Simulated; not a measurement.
# C2HF2+: functionals against CCSD(T) at one geometry

A test off equilibrium: a structure displaced at random from a GFN2-xTB minimum is computed at several levels, and each is set against CCSD(T).

Computed with an electronic-structure code, Gaussian basis. Level: single points in def2-TZVPP.

Cores are frozen in the correlated methods.

### 1 Where the work starts

SMILES `F[C+]=CF`, 5 atoms, charge 1, spin multiplicity 1.

Atoms are counted from 1 here; the program's logs count them from 0.

Bond lengths: F1–C2 1.256 Å, C2–C3 1.280 Å, C3–F4 1.269 Å, C3–H5 1.147 Å. Angles: F1–C2–C3 165.6°, C2–C3–F4 138.8°, C2–C3–H5 108.5°, F4–C3–H5 112.6°.

Coordinates:

```xyz
5
C2HF2
F     0.4469   -1.1297    1.6143
C     0.0203   -0.5535    0.5834
C    -0.1493    0.2115   -0.4289
F    -1.0066    0.4097   -1.3438
H     0.7210    0.9570   -0.4726
```

### 2 CCSD(T)/def2-TZVPP

The input, run/in.yaml:

```yaml
crystal:
  periodic: [false, false, false]
  atoms:
    - {symbol: F, position_ang: [0.446900, -1.129700, 1.614300]}
    - {symbol: C, position_ang: [0.020300, -0.553500, 0.583400]}
    - {symbol: C, position_ang: [-0.149300, 0.211500, -0.428900]}
    - {symbol: F, position_ang: [-1.006600, 0.409700, -1.343800]}
    - {symbol: H, position_ang: [0.721000, 0.957000, -0.472600]}
basis:
  gaussian: {orbitals: def2-TZVPP}
total_charge: 1
correlation: {method: ccsd_t}
output: {forces: true}
```

No record of the launch command was kept for these runs.

The log of the run, shortened:

```text
Functional definition: HF
  name "HF"
  cite "Fock, Z. Phys. 61, 126 (1930) doi:10.1007/BF01340294"
  parent pbe
[...]
896 factors; integrals over basis functions are off by at most 6.1e-4 eV
[...]
mean field -7478.54638328 eV, -274.8315104446 hartree, gradient 1.9e-6 eV, S^2 0.000000; 0 other end points of the search recorded, 0 dependent functions left out
4 core orbitals not correlated: weight in the atoms' cores, before any rotation towards them, 1.000 or more for the frozen orbitals, at most 0.000 for the correlated occupied ones
reference -7478.54638328 eV, -274.8315104446 hartree; 11, 11 occupied and 123, 123 virtual orbitals, 896 factors
second order -20.91367306 eV of doubles, -0.00000000 eV of singles
cycle   1  -20.62771874 eV  change    2.9e-1 eV  update   1.2e-1
[...]
cycle  14  -21.30814989 eV  change   -3.1e-7 eV  update   1.6e-6
perturbative correction -0.84395912 eV, -0.0310149255 hartree
[...]
Total energy: -7500.69849228 eV, -275.6455854354 hartree
Atom 0 at     0.446900    -1.129700     1.614300 Å, force    -0.918674     1.043184    -2.064001 eV/Å
Atom 1 at     0.020300    -0.553500     0.583400 Å, force     0.963746    -1.569478     2.659967 eV/Å
Atom 2 at    -0.149300     0.211500    -0.428900 Å, force     1.437482     1.944118    -0.647923 eV/Å
Atom 3 at    -1.006600     0.409700    -1.343800 Å, force    -1.063114    -0.491794    -0.476815 eV/Å
Atom 4 at     0.721000     0.957000    -0.472600 Å, force    -0.419440    -0.926030     0.528773 eV/Å
Dipole moment:     0.318832     0.055580     0.204632 e Å
```

Run time: 56 s. Hardware: 4 threads, shared host; peak memory 1.5 GiB.

### 3 PBE0-D4/def2-TZVPP

run/in.yaml, as its differences from that of step 2:

```diff
@@ -11,3 +11,3 @@
 total_charge: 1
-correlation: {method: ccsd_t}
-output: {forces: true}
+hamiltonian: {xc: pbe0, dispersion: d4}
+output: {forces: true, orbitals: {seedname: orbitals}}
```

The log in run was not kept; the run's report gives a total energy of -7505.860137 eV.

It took 0.95 s on 4 threads, shared host; peak memory 0.2 GiB.

### 4 wB97M-V/def2-TZVPP

run/in.yaml, as its differences from that of step 3:

```diff
@@ -11,3 +11,3 @@
 total_charge: 1
-hamiltonian: {xc: pbe0, dispersion: d4}
-output: {forces: true, orbitals: {seedname: orbitals}}
+hamiltonian: {xc: {name: wB97M-V}}
+output: {forces: true}
```

The log in run was not kept; the run's report gives a total energy of -7511.530475 eV.

Run time: 2.8 s. Hardware: 4 threads, shared host; peak memory 0.25 GiB.

### 5 r2SCAN-D4/def2-TZVPP

run/in.yaml, as its differences from that of step 4:

```diff
@@ -11,3 +11,3 @@
 total_charge: 1
-hamiltonian: {xc: {name: wB97M-V}}
+hamiltonian: {xc: r2scan, dispersion: d4}
 output: {forces: true}
```

The log of the run, shortened:

```text
Functional definition: r2SCAN
  name "r2SCAN"
  cite "Furness, Kaplan, Ning, Perdew & Sun, J. Phys. Chem. Lett. 11, 8208 (2020) doi:10.1021/acs.jpclett.0c02405"
  cite "Furness, Kaplan, Ning, Perdew & Sun, J. Phys. Chem. Lett. 11, 9248 (2020) doi:10.1021/acs.jpclett.0c03077"
  parent r2scan
[...]
731 factors; their error is unknown
[...]
mean field -7510.09966080 eV, -275.9910720060 hartree, gradient 2.5e-5 eV, S^2 0.000000; 0 other end points of the search recorded, 0 dependent functions left out
[...]
reference -7510.09966768 eV, -275.9910722588 hartree; 15, 15 occupied and 123, 123 virtual orbitals, 731 factors
Total energy: -7510.11019996 eV, -275.9914593130 hartree
Atom 0 at     0.446900    -1.129700     1.614300 Å, force    -0.921617     1.122799    -2.160500 eV/Å
Atom 1 at     0.020300    -0.553500     0.583400 Å, force     0.913170    -1.289839     2.304911 eV/Å
Atom 2 at    -0.149300     0.211500    -0.428900 Å, force     1.146683     1.414043    -0.304838 eV/Å
Atom 3 at    -1.006600     0.409700    -1.343800 Å, force    -0.806416    -0.442756    -0.319057 eV/Å
Atom 4 at     0.721000     0.957000    -0.472600 Å, force    -0.331820    -0.804247     0.479484 eV/Å
Dipole moment:     0.311742     0.073446     0.180408 e Å
```

It took 1.6 s on 4 threads, shared host; peak memory 0.14 GiB.

### 6 PBE-D4/def2-TZVPP

run/in.yaml, as its differences from that of step 5:

```diff
@@ -11,3 +11,3 @@
 total_charge: 1
-hamiltonian: {xc: r2scan, dispersion: d4}
+hamiltonian: {xc: pbe, dispersion: d4}
 output: {forces: true}
```

The log in run was not kept; the run's report gives a total energy of -7506.154274 eV.

Wall time 0.75 s (4 threads, shared host); peak memory 0.12 GiB.

### 7 B97M-V/def2-TZVPP

run/in.yaml, as its differences from that of step 6:

```diff
@@ -11,3 +11,3 @@
 total_charge: 1
-hamiltonian: {xc: pbe, dispersion: d4}
+hamiltonian: {xc: {name: B97M-V}}
 output: {forces: true}
```

The log in run was not kept; the run's report gives a total energy of -7511.682114 eV.

Wall time 3.1 s (4 threads, shared host); peak memory 0.17 GiB.

### 8 BHLYP-D4/def2-TZVPP

run/in.yaml, as its differences from that of step 7:

```diff
@@ -11,3 +11,3 @@
 total_charge: 1
-hamiltonian: {xc: {name: B97M-V}}
+hamiltonian: {xc: {name: BHLYP}, dispersion: d4}
 output: {forces: true}
```

The log in run was not kept; the run's report gives a total energy of -7510.128454 eV.

It took 1.1 s on 4 threads, shared host; peak memory 0.21 GiB.

### 9 Comparison

```tsv
method	RMS force component (eV/Å)	RMS error against CCSD(T) (eV/Å)	angle to CCSD(T) forces (°)
CCSD(T)	1.312	reference	reference
PBE0-D4	1.235	0.304	13.3
wB97M-V	1.183	0.257	10.2
r2SCAN-D4	1.153	0.234	8.0
PBE-D4	1.062	0.304	8.4
B97M-V	1.201	0.291	12.3
BHLYP-D4	1.357	0.453	19.5
```

Energy less the free neutral atoms in their ground states at the same level (atoms from separate runs):

Differences are taken before rounding.

```tsv
method	rung	energy less atoms (kJ/mol)	from CCSD(T) (kJ/mol)
PBE-D4	GGA	-1092.9	-217.1
r2SCAN-D4	meta-GGA	-972.5	-96.7
B97M-V	meta-GGA	-964.4	-88.5
PBE0-D4	hybrid	-974.4	-98.6
BHLYP-D4	hybrid	-810.7	+65.2
wB97M-V	range-separated hybrid	-961.5	-85.6
Hartree-Fock	wavefunction	-323.3	+552.6
MP2	wavefunction	-955.4	-79.6
CCSD	wavefunction	-823.1	+52.7
CCSD(T)	wavefunction	-875.9	0
```

What each level took, beside its miss in the forces (shared host):

```tsv
method	time	RMS force error (eV/Å)
CCSD(T)	56 s	0
PBE0-D4	0.95 s	0.304
wB97M-V	2.8 s	0.257
r2SCAN-D4	1.6 s	0.234
PBE-D4	0.75 s	0.304
B97M-V	3.1 s	0.291
BHLYP-D4	1.1 s	0.453
```

### 10 What came out

```
                                  quantity                                                                                           value
energy less free atoms, CCSD(T)/def2-TZVPP                                                                                   -875.9 kJ/mol
                       RMS force component                                                            1.062 to 1.357 eV/Å over the methods
                           RMS force error  PBE0-D4 0.304, wB97M-V 0.257, r2SCAN-D4 0.234, PBE-D4 0.304, B97M-V 0.291, BHLYP-D4 0.453 eV/Å
                    HOMO and LUMO, PBE0-D4                                                                            -16.13 and -11.43 eV
                             T1 diagnostic                                                                                           0.021
```

**Reading.** Against CCSD(T) the functionals' energies less atoms differ by -217.1 to +65.2 kJ/mol, PBE-D4 by -217.1 kJ/mol. CCSD(T) in triple zeta still lacks some correlation energy of the bonds, so part of these gaps is its own basis error and they don't rank the functionals. For forces r2SCAN-D4 does best and BHLYP-D4 worst. Frozen-core CCSD(T) forces in triple zeta carry basis errors of their own, and this is one geometry, so small gaps rank nothing.
